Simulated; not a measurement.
Q: Au (fcc (Cu type), space group No. 225) is relaxed with LDA (plane waves, PAW). What lattice parameters of the conventional cell result?

A: a = 4.046 Å.

Measured, for comparison: a (Å) 4.062 [static lattice; 0 K; as given in Daniel Mejia-Rodriguez, S. B. Trickey, Physical review. B. (2018), arXiv:1807.09216] against 4.046. The calculation is for a static lattice.

Space group Fm-3m (fcc (Cu type)). The LDA relaxation kept the symmetry of its start. Spin–orbit coupling is left out wherever it is not named.

Potentials: the later of the program's two PAW sets.
